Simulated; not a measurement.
# AlH₄ (doublet): from Hartree-Fock to the top rungs at distance Al1–H4 along a hydrogen transfer = 1.849 Å, cc-pVDZ, part 2 of 2

Gaussian basis; cc-pVDZ, core rule «outside noble gas», up to 5 orbitals frozen.

**10. CCSDTQ on UHF**

Input file in.yaml:

```yaml
crystal:
  periodic: [false, false, false]
  atoms:
    - {symbol: Al, position_ang: [-0.094288, 0.000000, 0.000000]}
    - {symbol: H, position_ang: [-0.887212, 1.373384, 0.000000]}
    - {symbol: H, position_ang: [-0.887212, -1.373384, 0.000000]}
    - {symbol: H, position_ang: [1.754712, 0.000000, 0.000000]}
    - {symbol: H, position_ang: [2.543712, 0.000000, 0.000000]}
basis:
  gaussian: {orbitals: cc-pVDZ}
magnetization: {spin_polarized: true, initial_magnetization: 1}
correlation: {method: ccsdtq, electrons: outside_noble_gas}
```

Command:

```bash
dft run in.yaml --threads 2 --pin off --events-out ev --progress --plain --max-ram 16896MiB --backend cuda --devices 0, --max-vram 18GiB
```

The log of the run:

```text
Functional definition: HF
  name "HF"
  cite "Fock, Z. Phys. 61, 126 (1930) doi:10.1007/BF01340294"
  parent pbe
  exchange = exact_x
  correlation = 0
670 factors; integrals over basis functions are off by at most 2.3e-7 eV
mean field evaluation 1: about -6642.0457 eV, gradient 6.8e0 eV
mean field evaluation 2: about -6642.0469 eV, gradient 6.8e0 eV
mean field evaluation 4: about -6642.7003 eV, gradient 6.8e-1 eV
mean field evaluation 8: about -6642.7120 eV, gradient 2.7e-2 eV
mean field evaluation 16: about -6642.7082 eV, gradient 3.0e-1 eV
mean field evaluation 32: about -6642.2041 eV, gradient 1.4e0 eV
mean field evaluation 64: about -6642.7120 eV, gradient 2.6e-2 eV
mean field -6642.71206810 eV, -244.1151659107 hartree, gradient 1.9e-6 eV, S^2 0.765272; 4 other end points of the search recorded, 0 dependent functions left out
determinant -6642.71206810 eV, -244.1151659107 hartree, with singles and doubles -6645.88739841 eV, -244.2318571473 hartree
determinant -6641.73479176 eV, -244.0792516678 hartree, with singles and doubles -6645.05737569 eV, -244.2013543749 hartree
5 core orbitals not correlated: weight in the atoms' cores, before any rotation towards them, 1.000 or more for the frozen orbitals, at most 0.000 for the correlated occupied ones
reference -6642.71206810 eV, -244.1151659107 hartree; 4, 3 occupied and 29, 30 virtual orbitals, 670 factors
second order -2.39860218 eV of doubles, -0.00000000 eV of singles
cycle   1  -2.94028963 eV  change   -5.4e-1 eV  update   5.9e-2
cycle   2  -3.21208696 eV  change   -2.7e-1 eV  update   2.7e-2
cycle   3  -3.23043975 eV  change   -1.8e-2 eV  update   9.6e-3
cycle   4  -3.23686630 eV  change   -6.4e-3 eV  update   4.0e-3
cycle   5  -3.23655750 eV  change    3.1e-4 eV  update   1.6e-3
cycle   6  -3.23632317 eV  change    2.3e-4 eV  update   6.8e-4
cycle   7  -3.23666346 eV  change   -3.4e-4 eV  update   2.9e-4
cycle   8  -3.23676623 eV  change   -1.0e-4 eV  update   1.1e-4
cycle   9  -3.23670541 eV  change    6.1e-5 eV  update   4.4e-5
cycle  10  -3.23669557 eV  change    9.8e-6 eV  update   1.8e-5
cycle  11  -3.23669498 eV  change    5.9e-7 eV  update   8.6e-6
cycle  12  -3.23669757 eV  change   -2.6e-6 eV  update   3.7e-6
cycle  13  -3.23669868 eV  change   -1.1e-6 eV  update   1.7e-6
cycle  14  -3.23669765 eV  change    1.0e-6 eV  update   7.8e-7
cycle  15  -3.23669728 eV  change    3.7e-7 eV  update   4.5e-7
Total energy: -6645.94876538 eV, -244.2341123418 hartree
```

It took 8.5 s on 1 × H100 (card shared with other runs) with 2 threads of AMD EPYC 7R13, shared host; peak host memory 0.86 GiB.

From the report: ⟨S²⟩ of the determinant 0.765 (pure doublet: 0.75); correlation -3.2367 eV; T1 0.015; largest double amplitude 0.04.

**11. CASSCF and MRCISD+Q, 3 electrons in 3 orbitals**

in.yaml, as its differences from that of step 10:

```diff
@@ -10,3 +10,3 @@
   gaussian: {orbitals: cc-pVDZ}
-magnetization: {spin_polarized: true, initial_magnetization: 1}
-correlation: {method: ccsdtq, electrons: outside_noble_gas}
+magnetization: {spin_polarized: false, initial_magnetization: 1}
+correlation: {method: fic_mrcisd_q, electrons: outside_noble_gas, active_space: {window: {electrons: 3, orbitals: 3}}}
```

Command:

```bash
dft run in.yaml --threads 1 --pin off --events-out ev --progress --plain --max-ram 2816MiB --backend cpu
```

The log of the run:

```text
Functional definition: HF
  name "HF"
  cite "Fock, Z. Phys. 61, 126 (1930) doi:10.1007/BF01340294"
  parent pbe
  exchange = exact_x
  correlation = 0
352 factors; integrals over basis functions are off by at most 1.0e-3 eV
mean field evaluation 1: about -6642.0366 eV, gradient 7.9e0 eV
mean field evaluation 2: about -6642.0376 eV, gradient 7.9e0 eV
mean field evaluation 4: about -6642.6034 eV, gradient 3.2e-1 eV
mean field evaluation 8: about -6642.6047 eV, gradient 1.5e-4 eV
mean field evaluation 16: about -6641.6269 eV, gradient 1.3e-5 eV
mean field evaluation 32: about -6641.6269 eV, gradient 2.0e-6 eV
mean field -6642.60474172 eV, -244.1112217390 hartree, gradient 1.7e-6 eV, S^2 0.750000; 6 other end points of the search recorded, 0 dependent functions left out
reference -6642.60474172 eV, -244.1112217390 hartree; 9, 8 occupied and 29, 30 virtual orbitals, 352 factors
state -6643.12405923 eV, -244.1303063055 hartree
contracted CI cycle   1: correlation 0.00000000 eV, 0.0000000000 hartree, residual 1.23e1 eV
contracted CI cycle   2: correlation -2.58020344 eV, -0.0948207274 hartree, residual 2.10e0 eV
contracted CI cycle   3: correlation -2.65999250 eV, -0.0977529214 hartree, residual 5.80e-1 eV
contracted CI cycle   4: correlation -2.66738714 eV, -0.0980246692 hartree, residual 2.07e-1 eV
contracted CI cycle   5: correlation -2.66827440 eV, -0.0980572755 hartree, residual 8.33e-2 eV
contracted CI cycle   6: correlation -2.66840095 eV, -0.0980619261 hartree, residual 3.16e-2 eV
contracted CI cycle   7: correlation -2.66842082 eV, -0.0980626564 hartree, residual 1.20e-2 eV
contracted CI cycle   8: correlation -2.66842342 eV, -0.0980627521 hartree, residual 4.30e-3 eV
contracted CI cycle   9: correlation -2.66842376 eV, -0.0980627646 hartree, residual 1.40e-3 eV
contracted CI cycle  10: correlation -2.66842380 eV, -0.0980627659 hartree, residual 4.50e-4 eV
state -6643.12405923 eV, -244.1303063055 hartree; corrected -6645.96143179 eV, -244.2345778240 hartree
state -6642.97577418 eV, -244.1248569303 hartree
contracted CI cycle   1: correlation 0.00000000 eV, 0.0000000000 hartree, residual 1.28e1 eV
contracted CI cycle   2: correlation -2.71853678 eV, -0.0999043841 hartree, residual 2.08e0 eV
contracted CI cycle   3: correlation -2.80409429 eV, -0.1030485643 hartree, residual 5.53e-1 eV
contracted CI cycle   4: correlation -2.81114525 eV, -0.1033076824 hartree, residual 1.91e-1 eV
contracted CI cycle   5: correlation -2.81192770 eV, -0.1033364369 hartree, residual 6.24e-2 eV
contracted CI cycle   6: correlation -2.81201875 eV, -0.1033397829 hartree, residual 2.43e-2 eV
contracted CI cycle   7: correlation -2.81203165 eV, -0.1033402569 hartree, residual 8.81e-3 eV
contracted CI cycle   8: correlation -2.81203330 eV, -0.1033403176 hartree, residual 3.50e-3 eV
contracted CI cycle   9: correlation -2.81203354 eV, -0.1033403267 hartree, residual 1.36e-3 eV
contracted CI cycle  10: correlation -2.81203358 eV, -0.1033403279 hartree, residual 5.03e-4 eV
state -6642.97577418 eV, -244.1248569303 hartree; corrected -6645.97098047 eV, -244.2349287315 hartree
state -6642.97577418 eV, -244.1248569303 hartree; corrected -6645.97098047 eV, -244.2349287315 hartree
the orbitals are reached from a further start. From the first start the search ends at -6643.12405835 eV, -244.1303062732 hartree
WARN: the results are in doubt because another end's mean lies 0.148 eV lower, and its corrected mean 0.010 eV higher
Total energy: -6645.97098047 eV, -244.2349287315 hartree
In doubt: another end's mean lies 0.148 eV lower, and its corrected mean 0.010 eV higher
```

It took 1 s on 1 thread of AMD EPYC 7R13, shared host.

From the report: 9 determinants; active occupations 1.98, 1.00, 0.02. Mind the lines of doubt at the end of the log.

**12. CASSCF and NEVPT2, 3 electrons in 3 orbitals**

in.yaml, as its differences from that of step 11:

```diff
@@ -11,2 +11,2 @@
 magnetization: {spin_polarized: false, initial_magnetization: 1}
-correlation: {method: fic_mrcisd_q, electrons: outside_noble_gas, active_space: {window: {electrons: 3, orbitals: 3}}}
+correlation: {method: sc_nevpt2, electrons: outside_noble_gas, active_space: {window: {electrons: 3, orbitals: 3}}}
```

Launched as before.

The log of the run:

```text
Functional definition: HF
  name "HF"
  cite "Fock, Z. Phys. 61, 126 (1930) doi:10.1007/BF01340294"
  parent pbe
  exchange = exact_x
  correlation = 0
352 factors; integrals over basis functions are off by at most 1.0e-3 eV
mean field evaluation 1: about -6642.0366 eV, gradient 7.9e0 eV
mean field evaluation 2: about -6642.0376 eV, gradient 7.9e0 eV
mean field evaluation 4: about -6642.6034 eV, gradient 3.2e-1 eV
mean field evaluation 8: about -6642.6047 eV, gradient 1.5e-4 eV
mean field evaluation 16: about -6641.6269 eV, gradient 1.3e-5 eV
mean field evaluation 32: about -6641.6269 eV, gradient 2.0e-6 eV
mean field -6642.60474172 eV, -244.1112217390 hartree, gradient 1.7e-6 eV, S^2 0.750000; 6 other end points of the search recorded, 0 dependent functions left out
reference -6642.60474172 eV, -244.1112217390 hartree; 9, 8 occupied and 29, 30 virtual orbitals, 352 factors
state -6643.12405923 eV, -244.1303063055 hartree
state -6643.12405923 eV, -244.1303063055 hartree; corrected -6645.14861391 eV, -244.2047073178 hartree
state -6642.97577418 eV, -244.1248569303 hartree
state -6642.97577418 eV, -244.1248569303 hartree; corrected -6645.12722428 eV, -244.2039212635 hartree
state -6643.12405923 eV, -244.1303063055 hartree; corrected -6645.14861391 eV, -244.2047073178 hartree
Total energy: -6645.14861391 eV, -244.2047073178 hartree
```

It took 0.67 s on 1 thread of AMD EPYC 7R13, shared host.

From the report: 9 determinants; active occupations 1.98, 1.00, 0.02.

**13. CASSCF and MRCISD+Q, 7 electrons in 8 orbitals**

in.yaml, as its differences from that of step 12:

```diff
@@ -11,2 +11,2 @@
 magnetization: {spin_polarized: false, initial_magnetization: 1}
-correlation: {method: sc_nevpt2, electrons: outside_noble_gas, active_space: {window: {electrons: 3, orbitals: 3}}}
+correlation: {method: fic_mrcisd_q, electrons: outside_noble_gas, active_space: {window: {electrons: 7, orbitals: 8}, shells: [{species: Al, l: s, shell: 3}, {species: Al, l: p, shell: 3}, {species: H, l: s, shell: 1}]}}
```

Launched as before.

The log of the run:

```text
Functional definition: HF
  name "HF"
  cite "Fock, Z. Phys. 61, 126 (1930) doi:10.1007/BF01340294"
  parent pbe
  exchange = exact_x
  correlation = 0
670 factors; integrals over basis functions are off by at most 2.3e-7 eV
mean field evaluation 1: about -6642.0364 eV, gradient 7.9e0 eV
mean field evaluation 2: about -6642.0376 eV, gradient 7.9e0 eV
mean field evaluation 4: about -6642.6033 eV, gradient 3.2e-1 eV
mean field evaluation 8: about -6642.6048 eV, gradient 1.7e-4 eV
mean field evaluation 16: about -6641.6270 eV, gradient 1.8e-5 eV
mean field evaluation 32: about -6641.6270 eV, gradient 2.3e-6 eV
mean field -6642.60478466 eV, -244.1112233170 hartree, gradient 1.7e-6 eV, S^2 0.750000; 6 other end points of the search recorded, 0 dependent functions left out
reference -6642.60478466 eV, -244.1112233170 hartree; 9, 8 occupied and 29, 30 virtual orbitals, 670 factors
state -6643.99743998 eV, -244.1624024560 hartree
contracted CI cycle   1: correlation 0.00000000 eV, 0.0000000000 hartree, residual 1.06e1 eV
contracted CI cycle   2: correlation -1.78127634 eV, -0.0654606983 hartree, residual 2.21e0 eV
contracted CI cycle   3: correlation -1.86496168 eV, -0.0685360777 hartree, residual 5.57e-1 eV
contracted CI cycle   4: correlation -1.86997990 eV, -0.0687204938 hartree, residual 1.25e-1 eV
contracted CI cycle   5: correlation -1.87024378 eV, -0.0687301914 hartree, residual 3.32e-2 eV
contracted CI cycle   6: correlation -1.87026315 eV, -0.0687309030 hartree, residual 9.27e-3 eV
contracted CI cycle   7: correlation -1.87026465 eV, -0.0687309581 hartree, residual 2.69e-3 eV
contracted CI cycle   8: correlation -1.87026478 eV, -0.0687309628 hartree, residual 8.18e-4 eV
state -6643.99743998 eV, -244.1624024560 hartree; corrected -6645.94223241 eV, -244.2338722597 hartree
Total energy: -6645.94223241 eV, -244.2338722597 hartree
Checks for a lower state left out: starts, orbital_swaps
```

Wall time 3.7 s (1 thread of AMD EPYC 7R13, shared host); peak memory 0.26 GiB.

From the report: 990 determinants; active occupations 1.98, 1.97, 1.97, 1.00, 0.03, 0.02, 0.02, 0.01.

**14. CASSCF and NEVPT2, 7 electrons in 8 orbitals**

in.yaml, as its differences from that of step 13:

```diff
@@ -11,2 +11,2 @@
 magnetization: {spin_polarized: false, initial_magnetization: 1}
-correlation: {method: fic_mrcisd_q, electrons: outside_noble_gas, active_space: {window: {electrons: 7, orbitals: 8}, shells: [{species: Al, l: s, shell: 3}, {species: Al, l: p, shell: 3}, {species: H, l: s, shell: 1}]}}
+correlation: {method: sc_nevpt2, electrons: outside_noble_gas, active_space: {window: {electrons: 7, orbitals: 8}, shells: [{species: Al, l: s, shell: 3}, {species: Al, l: p, shell: 3}, {species: H, l: s, shell: 1}]}}
```

The command is unchanged.

The log of the run:

```text
Functional definition: HF
  name "HF"
  cite "Fock, Z. Phys. 61, 126 (1930) doi:10.1007/BF01340294"
  parent pbe
  exchange = exact_x
  correlation = 0
670 factors; integrals over basis functions are off by at most 2.3e-7 eV
mean field evaluation 1: about -6642.0364 eV, gradient 7.9e0 eV
mean field evaluation 2: about -6642.0376 eV, gradient 7.9e0 eV
mean field evaluation 4: about -6642.6033 eV, gradient 3.2e-1 eV
mean field evaluation 8: about -6642.6048 eV, gradient 1.7e-4 eV
mean field evaluation 16: about -6641.6270 eV, gradient 1.8e-5 eV
mean field evaluation 32: about -6641.6270 eV, gradient 2.3e-6 eV
mean field -6642.60478466 eV, -244.1112233170 hartree, gradient 1.7e-6 eV, S^2 0.750000; 6 other end points of the search recorded, 0 dependent functions left out
reference -6642.60478466 eV, -244.1112233170 hartree; 9, 8 occupied and 29, 30 virtual orbitals, 670 factors
state -6643.99743998 eV, -244.1624024560 hartree
state -6643.99743998 eV, -244.1624024560 hartree; corrected -6645.30375148 eV, -244.2104085184 hartree
Total energy: -6645.30375148 eV, -244.2104085184 hartree
Checks for a lower state left out: starts, orbital_swaps
```

Wall time 2.9 s (1 thread of AMD EPYC 7R13, shared host).

From the report: 990 determinants; active occupations 1.98, 1.97, 1.97, 1.00, 0.03, 0.02, 0.02, 0.01.

**15. Full CI**

in.yaml, as its differences from that of step 14:

```diff
@@ -11,2 +11,2 @@
 magnetization: {spin_polarized: false, initial_magnetization: 1}
-correlation: {method: sc_nevpt2, electrons: outside_noble_gas, active_space: {window: {electrons: 7, orbitals: 8}, shells: [{species: Al, l: s, shell: 3}, {species: Al, l: p, shell: 3}, {species: H, l: s, shell: 1}]}}
+correlation: {method: fci, electrons: outside_noble_gas}
```

Command:

```bash
dft run in.yaml --threads 2 --pin off --events-out ev --progress --plain --max-ram 16896MiB --backend cuda --devices 0, --max-vram 18GiB
```

The log of the run:

```text
Functional definition: HF
  name "HF"
  cite "Fock, Z. Phys. 61, 126 (1930) doi:10.1007/BF01340294"
  parent pbe
  exchange = exact_x
  correlation = 0
670 factors; integrals over basis functions are off by at most 2.3e-7 eV
mean field evaluation 1: about -6642.0364 eV, gradient 7.9e0 eV
mean field evaluation 2: about -6642.0376 eV, gradient 7.9e0 eV
mean field evaluation 4: about -6642.6035 eV, gradient 3.2e-1 eV
mean field evaluation 8: about -6642.6048 eV, gradient 1.7e-4 eV
mean field evaluation 16: about -6641.6270 eV, gradient 1.8e-5 eV
mean field evaluation 32: about -6641.6270 eV, gradient 2.3e-6 eV
mean field -6642.60478466 eV, -244.1112233170 hartree, gradient 1.7e-6 eV, S^2 0.750000; 6 other end points of the search recorded, 0 dependent functions left out
mean field evaluation 64: about -6641.8133 eV, gradient 6.3e-1 eV
determinant -6642.60478466 eV, -244.1112233170 hartree, with singles and doubles -6645.88642536 eV, -244.2318213883 hartree
determinant -6641.62697968 eV, -244.0752896469 hartree, with singles and doubles -6645.05541846 eV, -244.2012824481 hartree
5 core orbitals not correlated: weight in the atoms' cores, before any rotation towards them, 1.000 or more for the frozen orbitals, at most 0.000 for the correlated occupied ones
reference -6642.60478466 eV, -244.1112233170 hartree; 4, 3 occupied and 29, 30 virtual orbitals, 670 factors
state -6645.94850373 eV, -244.2341027263 hartree
Total energy: -6645.94850373 eV, -244.2341027263 hartree
```

Wall time 11 s (1 × H100 (card shared with other runs) with 2 threads of AMD EPYC 7R13, shared host); peak host memory 0.92 GiB.

From the report: 55,991,320 determinants, symmetry A1.

**16. How many determinants matter**

Natural occupations of the FCI state about the gap (report; correlated orbitals 1 to 10): 1.961, 1.953, 1.947, 0.987, 0.028, 0.021, 0.020, 0.018, 0.009, 0.008. The count of effectively unpaired electrons, Σ n²(2 − n)², is 1.03; a single determinant of this spin has 1.

**17. Misses and costs**

The yardstick is full CI for this spin, exact in this basis with these frozen cores. Rows without a time come out of other runs: HF, MP2 and CCSD of CCSD(T), CCSDT of CCSDT(Q), CASSCF and MRCISD of the multireference runs.

Differences are taken before rounding.

```tsv
method	energy from the lowest RHF (meV)	from FCI (meV)	time
RHF	0.0	+3343.8	
UHF	-107.3	+3236.5	
RMP2	-2506.4	+837.4	
UMP2	-2505.8	+837.9	
CISD	-3144.7	+199.1	0.92 s
RCCSD	-3281.8	+62.0	
UCCSD	-3282.7	+61.0	
RCCSD(T)	-3326.7	+17.0	1.4 s
UCCSD(T)	-3326.4	+17.3	1.1 s
BCCD(T)	-3326.6	+17.2	1.5 s
RCCSDT	-3342.6	+1.2	
UCCSDT	-3342.7	+1.0	
RCCSDT(Q)	-3343.5	+0.3	8.5 s
UCCSDT(Q)	-3343.7	0.0	8 s
RCCSDTQ	-3343.8	0.0	8.5 s (GPU)
UCCSDTQ	-3344.0	-0.3	8.5 s (GPU)
CASSCF pair	-519.3	+2824.4	
NEVPT2 pair	-2543.9	+799.9	0.67 s
CASSCF valence	-1392.7	+1951.1	
NEVPT2 valence	-2699.0	+644.8	2.9 s
MRCISD valence	-3263.0	+80.8	
MRCISD+Q valence	-3337.5	+6.3	3.7 s
FCI	-3343.8	0	11 s (GPU)
```

Some runs used a GPU and others CPU threads alone; cost is compared among the CPU runs only.

Among the levels timed on like hardware, those that no quicker one beats, quickest first: NEVPT2 pair (0.67 s, +799.9 meV); CISD (0.92 s, +199.1 meV); UCCSD(T) (1.1 s, +17.3 meV); RCCSD(T) (1.4 s, +17.0 meV); MRCISD+Q valence (3.7 s, +6.3 meV); UCCSDT(Q) (8 s, 0.0 meV).

Not comparable, so not listed: CASSCF and MRCISD+Q, 3 electrons in 3 orbitals (they don't share determinant, frozen orbitals or solution with the rows shown, or repeat one).

**18. Summary of results**

The summary covers parts 1 to 2.

| quantity | value |
| --- | --- |
| FCI below the RHF energy | -3.3438 eV |
| RMP2 from FCI | +837.4 meV |
| UMP2 from FCI | +837.9 meV |
| RCCSD from FCI | +62.0 meV |
| RCCSD(T) from FCI | +17.0 meV |
| UCCSD(T) from FCI | +17.3 meV |
| RCCSDT(Q) from FCI | +0.3 meV |
| UCCSDT(Q) from FCI | 0.0 meV |
| NEVPT2 pair from FCI | +799.9 meV |
| NEVPT2 valence from FCI | +644.8 meV |
| MRCISD+Q valence from FCI | +6.3 meV |
| levels within 1 kcal/mol (43 meV) | RCCSD(T), UCCSD(T), BCCD(T), RCCSDT, UCCSDT, RCCSDT(Q), UCCSDT(Q), RCCSDTQ, UCCSDTQ, MRCISD+Q valence |
| T1 diagnostic | 0.020 |
| effectively unpaired electrons | 1.03 |

**Reading.** RCCSD(T) lands +17.0 meV from the yardstick (0.5 % of the correlation energy). One determinant dominates. Of the multireference levels listed MRCISD+Q valence comes nearest in total energy (+6.3 meV), which doesn't show that its space is the better one. These misses are within one basis, not against nature; the frozen cores of restricted and unrestricted runs differ, which can shift their rows.

UCCSDT(Q) reaches 0.0 meV from the reference in 8 s; the quickest level in the cost chart, NEVPT2 pair, takes 0.67 s and misses by 799.9 meV.
